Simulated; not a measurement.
# SiH3O (doublet): PBE, r2SCAN, PBE0, B3LYP, r2SCANh over vertical spin and charge gaps and displaced geometries, cc-pVDZ

Aim: run SiH3O (doublet) with these functionals over vertical spin and charge gaps and displaced geometries, and hold them against the top wave-function level at the same points.

Method: cc-pVDZ, all electrons in the functionals; program: unnamed code, Gaussian basis.

To be run: PBE, r2SCAN, PBE0, B3LYP, r2SCANh, at charge 0, doublet; charge 0, quartet; charge 1, singlet; charge 1, triplet; displaced geometry v1; displaced geometry v2 (not every functional at every point).

23 further runs of the same task are left out: 3 for a known fault of the program, 9 that didn't finish, 11 set aside as unsound or not needed.

**1. The system**

The geometry is a PBE0/def2-TZVP stationary point (not a proven minimum).

5 atoms, charge 0, spin multiplicity 2.

Atoms are counted from 1 here; the program's logs count them from 0.

Bond lengths: Si1–O2 1.657 Å, Si1–H3 1.493 Å, Si1–H4 1.485 Å, Si1–H5 1.485 Å. Angles: O2–Si1–H3 100.6°, O2–Si1–H4 112.5°, O2–Si1–H5 112.5°, H3–Si1–H4 110.4°, H3–Si1–H5 110.4°, H4–Si1–H5 110.2°.

No dispersion term is added. B3LYP takes the VWN-RPA correlation.

The geometry shown and the zero of energy belong to the point charge 0, doublet. The yardstick, UCCSDT(Q), and other wave-function levels (R restricted, U unrestricted, valence and pair active spaces) come from earlier runs.

**2. PBE, charge 0, doublet**

in.yaml reads:

```yaml
crystal:
  periodic: [false, false, false]
  atoms:
    - {symbol: Si, position_ang: [0.004053, 0.000000, 0.532729]}
    - {symbol: O, position_ang: [-0.021964, 0.000002, -1.124355]}
    - {symbol: H, position_ang: [1.476262, -0.000114, 0.783135]}
    - {symbol: H, position_ang: [-0.620188, 1.217950, 1.110025]}
    - {symbol: H, position_ang: [-0.620376, -1.217854, 1.110025]}
basis:
  gaussian: {orbitals: cc-pVDZ}
magnetization: {spin_polarized: true, initial_magnetization: 1}
hamiltonian: {xc: {name: PBE}}
output: {orbitals: {seedname: orbitals}}
```

Run with:

```
$ dft run in.yaml --threads 1 --pin off --events-out ev --progress --plain --max-ram 2393MiB
```

Log (excerpt; [...] marks lines left out):

```text
Functional definition: PBE
  name "PBE"
  cite "Perdew, Burke & Ernzerhof, Phys. Rev. Lett. 77, 3865 (1996) doi:10.1103/PhysRevLett.77.3865"
  parent pbe
[...]
547 factors; their error is unknown
[...]
mean field -9965.11151038 eV, -366.2110934113 hartree, gradient 2.9e-6 eV, S^2 0.753039; 4 other end points of the search recorded, 0 dependent functions left out
reference -9965.11153827 eV, -366.2110944361 hartree; 13, 12 occupied and 34, 35 virtual orbitals, 547 factors
Total energy: -9965.11153827 eV, -366.2110944361 hartree
```

Wall time 2.6 s (1 thread of Arm Neoverse V2, shared host).

From the report: ⟨S²⟩ of the determinant 0.753 (pure doublet: 0.75).

**3. PBE, charge 0, quartet**

in.yaml: that of step 2 with these lines changed.

```diff
@@ -10,3 +10,3 @@
   gaussian: {orbitals: cc-pVDZ}
-magnetization: {spin_polarized: true, initial_magnetization: 1}
+magnetization: {spin_polarized: true, initial_magnetization: 3}
 hamiltonian: {xc: {name: PBE}}
```

The command is unchanged.

Log (excerpt; [...] marks lines left out):

```text
Functional definition: PBE
  name "PBE"
  cite "Perdew, Burke & Ernzerhof, Phys. Rev. Lett. 77, 3865 (1996) doi:10.1103/PhysRevLett.77.3865"
  parent pbe
[...]
547 factors; their error is unknown
[...]
mean field -9958.96524064 eV, -365.9852221645 hartree, gradient 2.5e-5 eV, S^2 3.757231; 1 other end points of the search recorded, 0 dependent functions left out
reference -9958.96527368 eV, -365.9852233784 hartree; 14, 11 occupied and 33, 36 virtual orbitals, 547 factors
Total energy: -9958.96527368 eV, -365.9852233784 hartree
```

It took 1.6 s on 1 thread of Arm Neoverse V2, shared host.

From the report: ⟨S²⟩ of the determinant 3.757 (pure quartet: 3.75).

From charge 0, doublet: +6.146 eV.

**4. PBE, charge 1, singlet**

in.yaml: that of step 3 with these lines changed.

```diff
@@ -10,3 +10,4 @@
   gaussian: {orbitals: cc-pVDZ}
-magnetization: {spin_polarized: true, initial_magnetization: 3}
+total_charge: 1
+magnetization: {spin_polarized: true, initial_magnetization: 0}
 hamiltonian: {xc: {name: PBE}}
```

The command is unchanged.

Log (excerpt; [...] marks lines left out):

```text
Functional definition: PBE
  name "PBE"
  cite "Perdew, Burke & Ernzerhof, Phys. Rev. Lett. 77, 3865 (1996) doi:10.1103/PhysRevLett.77.3865"
  parent pbe
[...]
547 factors; their error is unknown
[...]
mean field -9954.13991730 eV, -365.8078948024 hartree, gradient 2.1e-6 eV, S^2 1.005356; 14 other end points of the search recorded, 0 dependent functions left out
reference -9954.13994410 eV, -365.8078957871 hartree; 12, 12 occupied and 35, 35 virtual orbitals, 547 factors
Total energy: -9954.13994410 eV, -365.8078957871 hartree
```

It took 13 s on 1 thread of Arm Neoverse V2, shared host.

From the report: ⟨S²⟩ of the determinant 1.005 (pure singlet: 0.00). The determinant is far from a pure spin state, so its energy mixes those of several spin states (harmless only where they are near-degenerate, as at dissociation).

From charge 0, doublet: +10.972 eV.

**5. PBE, charge 1, triplet**

in.yaml: that of step 4 with these lines changed.

```diff
@@ -11,3 +11,3 @@
 total_charge: 1
-magnetization: {spin_polarized: true, initial_magnetization: 0}
+magnetization: {spin_polarized: true, initial_magnetization: 2}
 hamiltonian: {xc: {name: PBE}}
```

Same command.

Log (excerpt; [...] marks lines left out):

```text
Functional definition: PBE
  name "PBE"
  cite "Perdew, Burke & Ernzerhof, Phys. Rev. Lett. 77, 3865 (1996) doi:10.1103/PhysRevLett.77.3865"
  parent pbe
[...]
547 factors; their error is unknown
[...]
mean field -9954.51835565 eV, -365.8218021553 hartree, gradient 5.5e-5 eV, S^2 2.010951; 0 other end points of the search recorded, 0 dependent functions left out
reference -9954.51838256 eV, -365.8218031440 hartree; 13, 11 occupied and 34, 36 virtual orbitals, 547 factors
Total energy: -9954.51838256 eV, -365.8218031440 hartree
```

It took 1.1 s on 1 thread of Arm Neoverse V2, shared host.

From the report: ⟨S²⟩ of the determinant 2.011 (pure triplet: 2.00).

From charge 0, doublet: +10.593 eV.

**6. PBE, displaced geometry v1**

in.yaml reads:

```yaml
crystal:
  periodic: [false, false, false]
  atoms:
    - {symbol: Si, position_ang: [0.006616, 0.005053, 0.539795]}
    - {symbol: O, position_ang: [-0.020234, -0.011087, -1.128442]}
    - {symbol: H, position_ang: [1.525956, 0.048107, 0.736434]}
    - {symbol: H, position_ang: [-0.673271, 1.203356, 1.093127]}
    - {symbol: H, position_ang: [-0.715844, -1.216268, 1.041637]}
basis:
  gaussian: {orbitals: cc-pVDZ}
magnetization: {spin_polarized: true, initial_magnetization: 1}
hamiltonian: {xc: {name: PBE}}
output: {orbitals: {seedname: orbitals}}
```

Launched as before.

Log (excerpt; [...] marks lines left out):

```text
Functional definition: PBE
  name "PBE"
  cite "Perdew, Burke & Ernzerhof, Phys. Rev. Lett. 77, 3865 (1996) doi:10.1103/PhysRevLett.77.3865"
  parent pbe
[...]
547 factors; their error is unknown
[...]
mean field -9965.08181151 eV, -366.2100019980 hartree, gradient 3.8e-6 eV, S^2 0.752947; 3 other end points of the search recorded, 0 dependent functions left out
reference -9965.08183949 eV, -366.2100030262 hartree; 13, 12 occupied and 34, 35 virtual orbitals, 547 factors
Total energy: -9965.08183949 eV, -366.2100030262 hartree
```

Wall time 1.8 s (1 thread of Arm Neoverse V2, shared host).

From the report: ⟨S²⟩ of the determinant 0.753 (pure doublet: 0.75).

From charge 0, doublet: +0.030 eV.

**7. PBE, displaced geometry v2**

in.yaml reads:

```yaml
crystal:
  periodic: [false, false, false]
  atoms:
    - {symbol: Si, position_ang: [0.064362, 0.001474, 0.529995]}
    - {symbol: O, position_ang: [-0.126529, 0.009850, -1.115496]}
    - {symbol: H, position_ang: [1.448318, -0.022690, 0.783814]}
    - {symbol: H, position_ang: [-0.565024, 1.140104, 1.128918]}
    - {symbol: H, position_ang: [-0.668270, -1.314833, 1.026035]}
basis:
  gaussian: {orbitals: cc-pVDZ}
magnetization: {spin_polarized: true, initial_magnetization: 1}
hamiltonian: {xc: {name: PBE}}
output: {orbitals: {seedname: orbitals}}
```

Launched as before.

Log (excerpt; [...] marks lines left out):

```text
Functional definition: PBE
  name "PBE"
  cite "Perdew, Burke & Ernzerhof, Phys. Rev. Lett. 77, 3865 (1996) doi:10.1103/PhysRevLett.77.3865"
  parent pbe
[...]
547 factors; their error is unknown
[...]
mean field -9964.89775190 eV, -366.2032379319 hartree, gradient 6.4e-6 eV, S^2 0.753279; 3 other end points of the search recorded, 0 dependent functions left out
reference -9964.89777996 eV, -366.2032389634 hartree; 13, 12 occupied and 34, 35 virtual orbitals, 547 factors
Total energy: -9964.89777996 eV, -366.2032389634 hartree
```

It took 3.2 s on 1 thread of Arm Neoverse V2, shared host.

From the report: ⟨S²⟩ of the determinant 0.753 (pure doublet: 0.75).

From charge 0, doublet: +0.214 eV.

**8. r2SCAN, charge 0, doublet**

in.yaml reads:

```yaml
crystal:
  periodic: [false, false, false]
  atoms:
    - {symbol: Si, position_ang: [0.004053, 0.000000, 0.532729]}
    - {symbol: O, position_ang: [-0.021964, 0.000002, -1.124355]}
    - {symbol: H, position_ang: [1.476262, -0.000114, 0.783135]}
    - {symbol: H, position_ang: [-0.620188, 1.217950, 1.110025]}
    - {symbol: H, position_ang: [-0.620376, -1.217854, 1.110025]}
basis:
  gaussian: {orbitals: cc-pVDZ}
magnetization: {spin_polarized: true, initial_magnetization: 1}
hamiltonian: {xc: {name: r2SCAN}}
```

Launched as before.

Log (excerpt; [...] marks lines left out):

```text
Functional definition: r2SCAN
  name "r2SCAN"
  cite "Furness, Kaplan, Ning, Perdew & Sun, J. Phys. Chem. Lett. 11, 8208 (2020) doi:10.1021/acs.jpclett.0c02405"
  cite "Furness, Kaplan, Ning, Perdew & Sun, J. Phys. Chem. Lett. 11, 9248 (2020) doi:10.1021/acs.jpclett.0c03077"
  parent r2scan
[...]
547 factors; their error is unknown
[...]
mean field -9969.88318548 eV, -366.3864492370 hartree, gradient 1.2e-6 eV, S^2 0.755487; 4 other end points of the search recorded, 0 dependent functions left out
reference -9969.88319426 eV, -366.3864495595 hartree; 13, 12 occupied and 34, 35 virtual orbitals, 547 factors
Total energy: -9969.88319426 eV, -366.3864495595 hartree
```

It took 7.5 s on 1 thread of Arm Neoverse V2, shared host.

From the report: ⟨S²⟩ of the determinant 0.755 (pure doublet: 0.75).

**9. r2SCAN, charge 0, quartet**

in.yaml: that of step 8 with these lines changed.

```diff
@@ -10,3 +10,4 @@
   gaussian: {orbitals: cc-pVDZ}
-magnetization: {spin_polarized: true, initial_magnetization: 1}
+magnetization: {spin_polarized: true, initial_magnetization: 3}
 hamiltonian: {xc: {name: r2SCAN}}
+output: {forces: true}
```

Launched as before.

Log:

```text
Functional definition: r2SCAN
  name "r2SCAN"
  cite "Furness, Kaplan, Ning, Perdew & Sun, J. Phys. Chem. Lett. 11, 8208 (2020) doi:10.1021/acs.jpclett.0c02405"
  cite "Furness, Kaplan, Ning, Perdew & Sun, J. Phys. Chem. Lett. 11, 9248 (2020) doi:10.1021/acs.jpclett.0c03077"
  parent r2scan
  parameter k0 = 0.174
  parameter k1 = 0.065
  parameter a1 = 4.9479
  exchange = r2scan_x(k0 = k0, k1 = k1, a1 = a1)
  correlation = r2scan_c
547 factors; their error is unknown
mean field evaluation 1: about -9962.7881 eV, gradient 1.1e1 eV
mean field evaluation 2: about -9961.4477 eV, gradient 2.0e1 eV
mean field evaluation 4: about -9963.4317 eV, gradient 6.4e-1 eV
mean field evaluation 8: about -9963.4378 eV, gradient 8.2e-2 eV
mean field evaluation 16: about -9963.4200 eV, gradient 1.1e-3 eV
mean field -9963.41999167 eV, -366.1489312451 hartree, gradient 5.2e-5 eV, S^2 3.767154; 2 other end points of the search recorded, 0 dependent functions left out
the calculation of the forces begins
reference -9963.42000249 eV, -366.1489316430 hartree; 14, 11 occupied and 33, 36 virtual orbitals, 547 factors
Total energy: -9963.42000249 eV, -366.1489316430 hartree
Atom 0 at     0.004053     0.000000     0.532729 Å, force    -1.319411     0.000102     4.442274 eV/Å
Atom 1 at    -0.021964     0.000002    -1.124355 Å, force     0.743076    -0.000057    -3.125639 eV/Å
Atom 2 at     1.476262    -0.000114     0.783135 Å, force     1.202807    -0.000093    -1.047032 eV/Å
Atom 3 at    -0.620188     1.217950     1.110025 Å, force    -0.313198     0.487471    -0.134801 eV/Å
Atom 4 at    -0.620376    -1.217854     1.110025 Å, force    -0.313273    -0.487423    -0.134801 eV/Å
Dipole moment:     0.089309    -0.000007     0.024144 e Å
```

Run time: 3.6 s. Hardware: 1 thread of Arm Neoverse V2, shared host.

From the report: ⟨S²⟩ of the determinant 3.767 (pure quartet: 3.75).

From charge 0, doublet: +6.463 eV.

**10. r2SCAN, charge 1, singlet**

in.yaml: that of step 9 with these lines changed.

```diff
@@ -10,4 +10,4 @@
   gaussian: {orbitals: cc-pVDZ}
-magnetization: {spin_polarized: true, initial_magnetization: 3}
+total_charge: 1
+magnetization: {spin_polarized: true, initial_magnetization: 0}
 hamiltonian: {xc: {name: r2SCAN}}
-output: {forces: true}
```

The command is unchanged.

Log (excerpt; [...] marks lines left out):

```text
Functional definition: r2SCAN
  name "r2SCAN"
  cite "Furness, Kaplan, Ning, Perdew & Sun, J. Phys. Chem. Lett. 11, 8208 (2020) doi:10.1021/acs.jpclett.0c02405"
  cite "Furness, Kaplan, Ning, Perdew & Sun, J. Phys. Chem. Lett. 11, 9248 (2020) doi:10.1021/acs.jpclett.0c03077"
  parent r2scan
[...]
547 factors; their error is unknown
[...]
mean field -9958.59014707 eV, -365.9714377298 hartree, gradient 1.2e-6 eV, S^2 1.012868; 12 other end points of the search recorded, 0 dependent functions left out
reference -9958.59015596 eV, -365.9714380566 hartree; 12, 12 occupied and 35, 35 virtual orbitals, 547 factors
Total energy: -9958.59015596 eV, -365.9714380566 hartree
```

It took 24 s on 1 thread of Arm Neoverse V2, shared host.

From the report: ⟨S²⟩ of the determinant 1.013 (pure singlet: 0.00). The determinant is far from a pure spin state, so its energy mixes those of several spin states (harmless only where they are near-degenerate, as at dissociation).

From charge 0, doublet: +11.293 eV.

**11. r2SCAN, charge 1, triplet**

in.yaml: that of step 10 with these lines changed.

```diff
@@ -11,3 +11,4 @@
 total_charge: 1
-magnetization: {spin_polarized: true, initial_magnetization: 0}
+magnetization: {spin_polarized: true, initial_magnetization: 2}
 hamiltonian: {xc: {name: r2SCAN}}
+output: {forces: true}
```

The command is unchanged.

Log:

```text
Functional definition: r2SCAN
  name "r2SCAN"
  cite "Furness, Kaplan, Ning, Perdew & Sun, J. Phys. Chem. Lett. 11, 8208 (2020) doi:10.1021/acs.jpclett.0c02405"
  cite "Furness, Kaplan, Ning, Perdew & Sun, J. Phys. Chem. Lett. 11, 9248 (2020) doi:10.1021/acs.jpclett.0c03077"
  parent r2scan
  parameter k0 = 0.174
  parameter k1 = 0.065
  parameter a1 = 4.9479
  exchange = r2scan_x(k0 = k0, k1 = k1, a1 = a1)
  correlation = r2scan_c
547 factors; their error is unknown
mean field evaluation 1: about -9931.4994 eV, gradient 7.4e1 eV
mean field evaluation 2: about -9677.7462 eV, gradient 1.5e2 eV
mean field evaluation 4: about -9950.7807 eV, gradient 3.7e1 eV
mean field evaluation 8: about -9959.0501 eV, gradient 5.2e-1 eV
mean field evaluation 16: about -9959.0357 eV, gradient 4.2e-4 eV
mean field -9959.03572994 eV, -365.9878125986 hartree, gradient 2.0e-5 eV, S^2 2.025399; 2 other end points of the search recorded, 0 dependent functions left out
the calculation of the forces begins
reference -9959.03573892 eV, -365.9878129285 hartree; 13, 11 occupied and 34, 36 virtual orbitals, 547 factors
Total energy: -9959.03573892 eV, -365.9878129285 hartree
Atom 0 at     0.004053     0.000000     0.532729 Å, force    -0.067678     0.000005     1.352664 eV/Å
Atom 1 at    -0.021964     0.000002    -1.124355 Å, force    -0.102551     0.000008    -1.155156 eV/Å
Atom 2 at     1.476262    -0.000114     0.783135 Å, force     0.806533    -0.000062    -0.070976 eV/Å
Atom 3 at    -0.620188     1.217950     1.110025 Å, force    -0.318102     0.652270    -0.063266 eV/Å
Atom 4 at    -0.620376    -1.217854     1.110025 Å, force    -0.318203    -0.652221    -0.063266 eV/Å
Dipole moment:     0.007021    -0.000001     0.536061 e Å
```

Wall time 3.1 s (1 thread of Arm Neoverse V2, shared host).

From the report: ⟨S²⟩ of the determinant 2.025 (pure triplet: 2.00).

From charge 0, doublet: +10.847 eV.

**12. r2SCAN, displaced geometry v1**

in.yaml reads:

```yaml
crystal:
  periodic: [false, false, false]
  atoms:
    - {symbol: Si, position_ang: [0.006616, 0.005053, 0.539795]}
    - {symbol: O, position_ang: [-0.020234, -0.011087, -1.128442]}
    - {symbol: H, position_ang: [1.525956, 0.048107, 0.736434]}
    - {symbol: H, position_ang: [-0.673271, 1.203356, 1.093127]}
    - {symbol: H, position_ang: [-0.715844, -1.216268, 1.041637]}
basis:
  gaussian: {orbitals: cc-pVDZ}
magnetization: {spin_polarized: true, initial_magnetization: 1}
hamiltonian: {xc: {name: r2SCAN}}
output: {forces: true}
```

Same command.

Log:

```text
Functional definition: r2SCAN
  name "r2SCAN"
  cite "Furness, Kaplan, Ning, Perdew & Sun, J. Phys. Chem. Lett. 11, 8208 (2020) doi:10.1021/acs.jpclett.0c02405"
  cite "Furness, Kaplan, Ning, Perdew & Sun, J. Phys. Chem. Lett. 11, 9248 (2020) doi:10.1021/acs.jpclett.0c03077"
  parent r2scan
  parameter k0 = 0.174
  parameter k1 = 0.065
  parameter a1 = 4.9479
  exchange = r2scan_x(k0 = k0, k1 = k1, a1 = a1)
  correlation = r2scan_c
547 factors; their error is unknown
mean field evaluation 1: about -9965.4933 eV, gradient 3.1e1 eV
mean field evaluation 2: about -9929.0547 eV, gradient 9.2e1 eV
mean field evaluation 4: about -9969.8183 eV, gradient 2.8e0 eV
mean field evaluation 8: about -9969.8460 eV, gradient 4.7e-2 eV
mean field evaluation 16: about -9969.8460 eV, gradient 1.0e-3 eV
mean field evaluation 32: about -9969.2244 eV, gradient 7.1e0 eV
mean field -9969.84599863 eV, -366.3850826453 hartree, gradient 1.7e-6 eV, S^2 0.755241; 3 other end points of the search recorded, 0 dependent functions left out
the calculation of the forces begins
reference -9969.84600742 eV, -366.3850829684 hartree; 13, 12 occupied and 34, 35 virtual orbitals, 547 factors
Total energy: -9969.84600742 eV, -366.3850829684 hartree
Atom 0 at     0.006616     0.005053     0.539795 Å, force     0.015143    -0.168100     0.318613 eV/Å
Atom 1 at    -0.020234    -0.011087    -1.128442 Å, force     0.073526     0.026119    -0.870471 eV/Å
Atom 2 at     1.525956     0.048107     0.736434 Å, force    -0.478202    -0.113321     0.155163 eV/Å
Atom 3 at    -0.673271     1.203356     1.093127 Å, force     0.062362     0.251156     0.222745 eV/Å
Atom 4 at    -0.715844    -1.216268     1.041637 Å, force     0.327171     0.004146     0.173950 eV/Å
Dipole moment:     0.031586    -0.003096     0.377902 e Å
```

Wall time 8 s (1 thread of Arm Neoverse V2, shared host).

From the report: ⟨S²⟩ of the determinant 0.755 (pure doublet: 0.75).

From charge 0, doublet: +0.037 eV.

**13. r2SCAN, displaced geometry v2**

in.yaml reads:

```yaml
crystal:
  periodic: [false, false, false]
  atoms:
    - {symbol: Si, position_ang: [0.064362, 0.001474, 0.529995]}
    - {symbol: O, position_ang: [-0.126529, 0.009850, -1.115496]}
    - {symbol: H, position_ang: [1.448318, -0.022690, 0.783814]}
    - {symbol: H, position_ang: [-0.565024, 1.140104, 1.128918]}
    - {symbol: H, position_ang: [-0.668270, -1.314833, 1.026035]}
basis:
  gaussian: {orbitals: cc-pVDZ}
magnetization: {spin_polarized: true, initial_magnetization: 1}
hamiltonian: {xc: {name: r2SCAN}}
output: {forces: true}
```

The command is unchanged.

Log:

```text
Functional definition: r2SCAN
  name "r2SCAN"
  cite "Furness, Kaplan, Ning, Perdew & Sun, J. Phys. Chem. Lett. 11, 8208 (2020) doi:10.1021/acs.jpclett.0c02405"
  cite "Furness, Kaplan, Ning, Perdew & Sun, J. Phys. Chem. Lett. 11, 9248 (2020) doi:10.1021/acs.jpclett.0c03077"
  parent r2scan
  parameter k0 = 0.174
  parameter k1 = 0.065
  parameter a1 = 4.9479
  exchange = r2scan_x(k0 = k0, k1 = k1, a1 = a1)
  correlation = r2scan_c
547 factors; their error is unknown
mean field evaluation 1: about -9964.4830 eV, gradient 3.4e1 eV
mean field evaluation 2: about -9904.3403 eV, gradient 1.1e2 eV
mean field evaluation 4: about -9969.6188 eV, gradient 3.8e0 eV
mean field evaluation 8: about -9969.6821 eV, gradient 9.2e-2 eV
mean field evaluation 16: about -9969.6827 eV, gradient 1.4e-2 eV
mean field evaluation 32: about -9969.6828 eV, gradient 3.3e-5 eV
mean field -9969.68277171 eV, -366.3790841668 hartree, gradient 1.0e-7 eV, S^2 0.755829; 3 other end points of the search recorded, 0 dependent functions left out
the calculation of the forces begins
reference -9969.68278051 eV, -366.3790844902 hartree; 13, 12 occupied and 34, 35 virtual orbitals, 547 factors
Total energy: -9969.68278051 eV, -366.3790844902 hartree
Atom 0 at     0.064362     0.001474     0.529995 Å, force    -1.686179    -1.467856     0.356815 eV/Å
Atom 1 at    -0.126529     0.009850    -1.115496 Å, force    -0.227694    -0.221189    -1.247341 eV/Å
Atom 2 at     1.448318    -0.022690     0.783814 Å, force     1.875097    -0.168145     0.543718 eV/Å
Atom 3 at    -0.565024     1.140104     1.128918 Å, force    -0.550681     0.977977     0.742681 eV/Å
Atom 4 at    -0.668270    -1.314833     1.026035 Å, force     0.589458     0.879213    -0.395873 eV/Å
Dipole moment:     0.067091    -0.010942     0.365612 e Å
```

Run time: 9.5 s. Hardware: 1 thread of Arm Neoverse V2, shared host.

From the report: ⟨S²⟩ of the determinant 0.756 (pure doublet: 0.75).

From charge 0, doublet: +0.200 eV.

**14. PBE0, charge 0, doublet**

in.yaml reads:

```yaml
crystal:
  periodic: [false, false, false]
  atoms:
    - {symbol: Si, position_ang: [0.004053, 0.000000, 0.532729]}
    - {symbol: O, position_ang: [-0.021964, 0.000002, -1.124355]}
    - {symbol: H, position_ang: [1.476262, -0.000114, 0.783135]}
    - {symbol: H, position_ang: [-0.620188, 1.217950, 1.110025]}
    - {symbol: H, position_ang: [-0.620376, -1.217854, 1.110025]}
basis:
  gaussian: {orbitals: cc-pVDZ}
magnetization: {spin_polarized: true, initial_magnetization: 1}
hamiltonian: {xc: {name: PBE0}}
output: {orbitals: {seedname: orbitals}}
```

Same command.

Log (excerpt; [...] marks lines left out):

```text
Functional definition: PBE0
  name "PBE0"
  cite "Adamo & Barone, J. Chem. Phys. 110, 6158 (1999) doi:10.1063/1.478522"
  cite "Perdew, Burke & Ernzerhof, Phys. Rev. Lett. 77, 3865 (1996) doi:10.1103/PhysRevLett.77.3865"
  parent pbe
[...]
439 factors; integrals over basis functions are off by at most 1.1e-3 eV
[...]
mean field -9966.02697780 eV, -366.2447362186 hartree, gradient 5.4e-6 eV, S^2 0.754227; 1 other end points of the search recorded, 0 dependent functions left out
reference -9966.02699868 eV, -366.2447369857 hartree; 13, 12 occupied and 34, 35 virtual orbitals, 439 factors
Total energy: -9966.02699868 eV, -366.2447369857 hartree
```

Wall time 2.2 s (1 thread of Arm Neoverse V2, shared host).

From the report: ⟨S²⟩ of the determinant 0.754 (pure doublet: 0.75).

[end of part 1 of 3]
